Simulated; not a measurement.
# BH₄O (doublet): inputs that go wrong at distance B1–H4 along a hydrogen transfer = 1.471 Å

2 inputs are run for BH₄O (doublet) as typed; the log has to tell whether the result can be used and what must change.

Computed with an electronic-structure code, Gaussian basis. Level: the settings change from run to run.

11 further runs of the same task are left out: 4 for a mislabelled method, 6 that didn't finish, 1 set aside as unsound or not needed.

### Step 1. The geometry

The geometry derives from fragments relaxed apart (PBE0/def2-TZVP) and kept rigid, so it is no stationary point. A hydrogen atom is moved between rigid fragments.

6 atoms, charge 0, spin multiplicity 2.

Atoms are counted from 1 here; the program's logs count them from 0.

Bond lengths: B1–H2 1.193 Å, B1–H3 1.193 Å, O5–H6 0.973 Å. Angles: H2–B1–H3 120.0°.

### Step 2. Try 1

Contents of in.yaml:

```yaml
crystal:
  periodic: [false, false, false]
  atoms:
    - {symbol: B, position_ang: [-1.578955, 0.030718, 0.000000]}
    - {symbol: H, position_ang: [-2.175688, 1.064290, 0.000000]}
    - {symbol: H, position_ang: [-2.175689, -1.002853, 0.000000]}
    - {symbol: H, position_ang: [-0.107955, 0.030718, 0.000000]}
    - {symbol: O, position_ang: [1.253045, 0.030718, 0.000000]}
    - {symbol: H, position_ang: [1.504904, -0.909232, 0.000000]}
basis:
  gaussian: {orbitals: "6-31G*"}
magnetization: {spin_polarized: false, initial_magnetization: 1}
hamiltonian: {xc: r2scan}
correlation: {method: fic_mrcisd_q, electrons: valence, active_space: {window: {electrons: 3, orbitals: 3}}}
```

Run with:

```sh
> dft run in.yaml --threads 1 --pin off --events-out ev --progress --plain --max-ram 2393MiB
```

What it wrote:

```text
Error: invalid value for `correlation.active_space`: it starts from restricted Hartree–Fock orbitals; set hamiltonian.xc: hf without magnetization.spin_polarized
```

Run time: 0.03 s. Hardware: 1 thread of Arm Neoverse N1, shared host.

Diagnosis: The run was refused. An active space is asked on a functional's orbitals. To mend it, start from Hartree-Fock.

### Step 3. Try 2

Contents of in.yaml:

```yaml
crystal:
  periodic: [false, false, false]
  atoms:
    - {symbol: B, position_ang: [-1.578955, 0.030718, 0.000000]}
    - {symbol: H, position_ang: [-2.175688, 1.064290, 0.000000]}
    - {symbol: H, position_ang: [-2.175689, -1.002853, 0.000000]}
    - {symbol: H, position_ang: [-0.107955, 0.030718, 0.000000]}
    - {symbol: O, position_ang: [1.253045, 0.030718, 0.000000]}
    - {symbol: H, position_ang: [1.504904, -0.909232, 0.000000]}
basis:
  gaussian: {orbitals: cc-pVDZ}
magnetization: {spin_polarized: false, initial_magnetization: 1}
correlation: {method: fic_mrcisd_q, electrons: outside_noble_gas, active_space: {window: {electrons: 2, orbitals: 200}}}
scf: {lower_state_search: light}
```

The command is unchanged.

What it wrote:

```text
Functional definition: HF
  name "HF"
  cite "Fock, Z. Phys. 61, 126 (1930) doi:10.1007/BF01340294"
  parent pbe
  exchange = exact_x
  correlation = 0
432 factors; integrals over basis functions are off by at most 1.4e-3 eV
mean field evaluation 1: about -2764.3907 eV, gradient 3.3e1 eV
mean field evaluation 2: about -2764.4136 eV, gradient 3.3e1 eV
mean field evaluation 4: about -2767.8508 eV, gradient 2.9e0 eV
mean field evaluation 8: about -2768.0399 eV, gradient 1.6e0 eV
mean field evaluation 16: about -2768.1522 eV, gradient 1.4e-4 eV
mean field evaluation 32: about -2767.4351 eV, gradient 6.5e-1 eV
mean field evaluation 64: about -2767.3757 eV, gradient 3.4e-5 eV
mean field -2768.15219997 eV, -101.7277170281 hartree, gradient 5.5e-6 eV, S^2 0.750000; 6 other end points of the search recorded, 0 dependent functions left out
reference -2768.15219997 eV, -101.7277170281 hartree; 9, 8 occupied and 39, 40 virtual orbitals, 432 factors
Error: 2 electrons in 200 orbitals form no window around the highest filled level of the reference
```

Run time: 0.93 s. Hardware: 1 thread of Arm Neoverse N1, shared host.

Diagnosis: The run stopped with an error. The active window can't be built from these electrons and orbitals. Fix: choose counts that fit the spin, the electrons and the basis.

### Step 4. How the runs ended

| try | level | ended | cause | time |
| --- | --- | --- | --- | --- |
| 1 | MRCISD+Q(3,3)/6-31G* | refused | an active space is asked on a functional's orbitals | 0.03 s |
| 2 | MRCISD+Q(2,200)/cc-pVDZ | stopped by an error | the active window can't be built from these electrons and orbitals | 0.93 s |

1 refused, 1 stopped by an error.
